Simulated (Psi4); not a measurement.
# HOF (hypofluorous acid) at BLYP/aug-cc-pVTZ

What is the vertical singlet–triplet gap of HOF (hypofluorous acid) at BLYP/aug-cc-pVTZ? 

Program for the calculation: Psi4 1.11.

**Experimental background.**

From NIST CCCBDB; in doubt, as an older value, an estimate or one at odds with other calculations, for the gas: dipole moment 2.23 D.

How close the calculation comes is told below.

## Step 1: The molecule

HOF: 3 atoms, total charge 0, spin state singlet. SMILES: `OF`. The shape is that of a PBE0-D4/def2-TZVP optimisation.

Bond lengths: O1–F2 1.406 Å, O1–H3 0.969 Å. Angles: F2–O1–H3 99.1°.

## Step 2: Energy and gradient at BLYP/aug-cc-pVTZ

Contents of fho.json:

```json
{
 "schema_name": "qcschema_input",
 "schema_version": 1,
 "molecule": {
  "schema_name": "qcschema_molecule",
  "schema_version": 2,
  "symbols": ["O", "F", "H"],
  "geometry": [0.81369717, -0.39748499, 0.40880445, -0.41934912, 1.91735392, -0.02074919, -0.39436694, -1.51986893, -0.38805526],
  "molecular_charge": 0,
  "molecular_multiplicity": 1,
  "fix_symmetry": "c1",
  "fix_com": true,
  "fix_orientation": true
 },
 "driver": "gradient",
 "model": {
  "method": "blyp",
  "basis": "aug-cc-pVTZ"
 },
 "keywords": {
  "puream": true,
  "e_convergence": 1e-09,
  "d_convergence": 1e-08,
  "scf_type": "pk",
  "dft_radial_points": 99,
  "dft_spherical_points": 590
 }
}
```

Command:

```bash
$ psi4 --qcschema fho.json -n 1 --memory 2200MB
```

stdout:

```text
[...]
  Running in c1 symmetry.
[...]
  Nuclear repulsion =   34.062701197293578
[...]
  Multiplicity = 1
[...]
  Nalpha       = 9
  Nbeta        = 9
[...]
    Number of basis functions: 115
[...]
   @RKS iter   1:  -175.50805938860304   -2.11830e-01   4.68120e-03 ADIIS/DIIS
[...]
   @RKS iter  10:  -175.60363194634604   -9.35074e-12   5.80397e-09 DIIS
[...]
    Orbital Energies [Eh]
    ---------------------
    Doubly Occupied:
       1A    -24.337182     2A    -18.888015     3A     -1.160284
       4A     -0.889533     5A     -0.529212     6A     -0.451887
       7A     -0.416314     8A     -0.330503     9A     -0.264534
[...]
  @RKS Final Energy:  -175.60363194634604
   => Energetics <=
    Nuclear Repulsion Energy =             34.0627011972935776
    One-Electron Energy =                -310.9372879113208228
    Two-Electron Energy =                 120.5657779899906643
    DFT Exchange-Correlation Energy =     -19.2948232223094429
    Empirical Dispersion Energy =           0.0000000000000000
    VV10 Nonlocal Energy =                  0.0000000000000000
    Total Energy =                       -175.6036319463460416
[...]
 Multipole Moments:
 ------------------------------------------------------------------------------------
     Multipole            Electronic (a.u.)      Nuclear  (a.u.)        Total (a.u.)
 ------------------------------------------------------------------------------------
 L = 1.  Multiply by 2.5417464519 to convert [e a0] to [Debye]
 Dipole X            :         -2.6671377            2.3410683           -0.3260694
 Dipole Y            :        -13.1486916           12.5564364           -0.5922552
 Dipole Z            :         -2.9428051            2.6956376           -0.2471675
 Magnitude           :                                                    0.7198467
[...]
  -Total Gradient:
     Atom            X                  Y                   Z
    ------   -----------------  -----------------  -----------------
       1       -0.023878787990     0.025082350956    -0.010508572501
       2        0.016855924780    -0.033306086843     0.005687746350
       3        0.007023710800     0.008223996561     0.004821326810
[...]
```

The result, in JSON:

```text
{
 "driver": "gradient",
 "model": {
  "method": "blyp",
  "basis": "aug-cc-pVTZ"
 },
 "success": true,
 "return_result": [-0.023878787990165684, 0.02508235095615076, -0.010508572501423091, 0.01685592478029537, -0.03330608684327355, 0.005687746350444028, 0.007023710799553412, 0.00822399656143763, 0.004821326809622453],
 "properties": {
  "calcinfo_nbasis": 115,
  "calcinfo_nmo": 115,
  "calcinfo_nalpha": 9,
  "calcinfo_nbeta": 9,
  "calcinfo_natom": 3,
  "nuclear_repulsion_energy": 34.06270119729358,
  "return_energy": -175.60363194634604,
  "return_gradient": [-0.023878787990165684, 0.02508235095615076, -0.010508572501423091, 0.01685592478029537, -0.03330608684327355, 0.005687746350444028, 0.007023710799553412, 0.00822399656143763, 0.004821326809622453],
  "scf_one_electron_energy": -310.9372879113208,
  "scf_two_electron_energy": 120.56577798999066,
  "scf_xc_energy": -19.294823222309443,
  "scf_dipole_moment": [-0.3260693639083283, -0.5922551885859484, -0.24716749690123319],
  "scf_total_energy": -175.60363194634604,
  "scf_total_gradient": [-0.023878787990165684, 0.02508235095615076, -0.010508572501423091, 0.01685592478029537, -0.03330608684327355, 0.005687746350444028, 0.007023710799553412, 0.00822399656143763, 0.004821326809622453],
  "scf_iterations": 10
 }
}
```

It took 18 s on 1 thread of Intel Xeon Platinum 8488C (Sapphire Rapids), shared host; peak memory 0.74 GiB.

## Step 3: The triplet

Contents of input.json:

```json
{
 "schema_name": "qcschema_input",
 "schema_version": 1,
 "molecule": {
  "schema_name": "qcschema_molecule",
  "schema_version": 2,
  "symbols": ["O", "F", "H"],
  "geometry": [0.81369717, -0.39748499, 0.40880445, -0.41934912, 1.91735392, -0.02074919, -0.39436694, -1.51986893, -0.38805526],
  "molecular_charge": 0,
  "molecular_multiplicity": 3,
  "fix_symmetry": "c1"
 },
 "driver": "gradient",
 "model": {
  "method": "blyp",
  "basis": "aug-cc-pVTZ"
 },
 "keywords": {
  "reference": "uks",
  "puream": true,
  "e_convergence": 1e-09,
  "d_convergence": 1e-08,
  "scf_type": "pk",
  "dft_radial_points": 99,
  "dft_spherical_points": 590,
  "maxiter": 100,
  "scf_properties": ["QUADRUPOLE", "MAYER_INDICES", "LOWDIN_CHARGES"]
 }
}
```

Command:

```bash
$ psi4 --qcschema input.json -n 1 --memory 2200MB
```

stdout:

```text
[...]
  Running in c1 symmetry.
[...]
  Nuclear repulsion =   34.062701197293578
[...]
  Multiplicity = 3
[...]
  Nalpha       = 10
  Nbeta        = 8
[...]
    Number of basis functions: 115
[...]
   @UKS iter   1:  -175.35465837206260   -5.84292e-02   4.99623e-03 DIIS/ADIIS
[...]
   @UKS iter  13:  -175.46961873046968   -7.67386e-13   3.07100e-09 DIIS
[...]
   @S^2 Observed:                2.005300798E+00
[...]
    Orbital Energies [Eh]
    ---------------------
    Alpha Occupied:
       1A    -24.315384     2A    -18.901502     3A     -1.170593
       4A     -0.926567     5A     -0.542970     6A     -0.471029
       7A     -0.459965     8A     -0.337347     9A     -0.325637
      10A     -0.129310
    Alpha Virtual:
      11A     -0.043056    12A      0.045750    13A      0.053405
      14A      0.071650    15A      0.086031    16A      0.131623
      17A      0.148149    18A      0.153249    19A      0.172656
      20A      0.174865    21A      0.245745    22A      0.280972
      23A      0.301030    24A      0.460510    25A      0.531291
[...]
  @UKS Final Energy:  -175.46961873046968
   => Energetics <=
    Nuclear Repulsion Energy =             34.0627011972935776
    One-Electron Energy =                -310.8303925005135397
    Two-Electron Energy =                 120.6325621880771735
    DFT Exchange-Correlation Energy =     -19.3344896153268593
    Empirical Dispersion Energy =           0.0000000000000000
    VV10 Nonlocal Energy =                  0.0000000000000000
    Total Energy =                       -175.4696187304696764
[...]
 Multipole Moments:
 ------------------------------------------------------------------------------------
     Multipole            Electronic (a.u.)      Nuclear  (a.u.)        Total (a.u.)
 ------------------------------------------------------------------------------------
 L = 1.  Multiply by 2.5417464519 to convert [e a0] to [Debye]
 Dipole X            :         -0.2739577           -0.0741923           -0.3481500
 Dipole Y            :          1.0926692           -1.7197104           -0.6270412
 Dipole Z            :          0.0000000           -0.0000000            0.0000000
 Magnitude           :                                                    0.7172092
 L = 2.  Multiply by 1.3450342976 to convert [e a0^2] to [Debye ang]
 Quadrupole XX       :        -16.1263472            7.5565771           -8.5697701
 Quadrupole XY       :         12.4926155          -10.9651300            1.5274855
[...]
  -Total Gradient:
     Atom            X                  Y                   Z
    ------   -----------------  -----------------  -----------------
       1       -0.144522190136     0.241003851821     0.000000000000
       2        0.136160793334    -0.258681337612    -0.000000000000
       3        0.008362472079     0.017677861408    -0.000000000000
[...]
```

The result, in JSON:

```text
{
 "driver": "gradient",
 "model": {
  "method": "blyp",
  "basis": "aug-cc-pVTZ"
 },
 "success": true,
 "return_result": [-0.1445221901355422, 0.24100385182062856, 3.600279486674974e-15, 0.13616079333364361, -0.25868133761242623, -1.198791915300546e-13, 0.008362472079414568, 0.01767786140759456, -1.0560524994177526e-15],
 "properties": {
  "calcinfo_nbasis": 115,
  "calcinfo_nmo": 115,
  "calcinfo_nalpha": 10,
  "calcinfo_nbeta": 8,
  "calcinfo_natom": 3,
  "nuclear_repulsion_energy": 34.06270119729358,
  "return_energy": -175.46961873046968,
  "return_gradient": [-0.1445221901355422, 0.24100385182062856, 3.600279486674974e-15, 0.13616079333364361, -0.25868133761242623, -1.198791915300546e-13, 0.008362472079414568, 0.01767786140759456, -1.0560524994177526e-15],
  "scf_one_electron_energy": -310.83039250051354,
  "scf_two_electron_energy": 120.63256218807717,
  "scf_xc_energy": -19.33448961532686,
  "scf_dipole_moment": [-0.34814997135907266, -0.6270411703158645, 1.4907669291160904e-15],
  "scf_total_energy": -175.46961873046968,
  "scf_total_gradient": [-0.1445221901355422, 0.24100385182062856, 3.600279486674974e-15, 0.13616079333364361, -0.25868133761242623, -1.198791915300546e-13, 0.008362472079414568, 0.01767786140759456, -1.0560524994177526e-15],
  "scf_iterations": 13
 }
}
```

Wall time 25 s (1 thread of Intel Xeon Platinum 8488C (Sapphire Rapids), shared host); peak memory 0.76 GiB.

## Step 4: What came out

Level: BLYP/aug-cc-pVTZ.

```
                                        quantity          value
                           singlet: total energy  -175.60363 Eh
                          singlet: dipole moment         1.83 D
                            singlet: HOMO energy       -7.20 eV
                            singlet: LUMO energy       -2.84 eV
                          singlet: HOMO–LUMO gap        4.36 eV
               singlet: largest force on an atom     1.942 eV/Å
                           triplet: total energy  -175.46962 Eh
                          triplet: dipole moment         1.82 D
     triplet: HOMO energy (highest over α and β)       -3.52 eV
                                   triplet: ⟨S²⟩          2.005
               triplet: largest force on an atom    15.032 eV/Å
vertical energy of the triplet above the singlet       3.647 eV
```

At this shape the triplet lies 3.65 eV (84 kcal/mol) above the singlet. The largest force (singlet) is 1.94 eV/Å: the shape isn't a stationary point for this species at this level. At BLYP/aug-cc-pVTZ: Experiment gives 2.23 D for the dipole moment (NIST CCCBDB; in doubt, as an older value, an estimate or one at odds with other calculations), so the computed value is 0.40 D (18 %) too low.
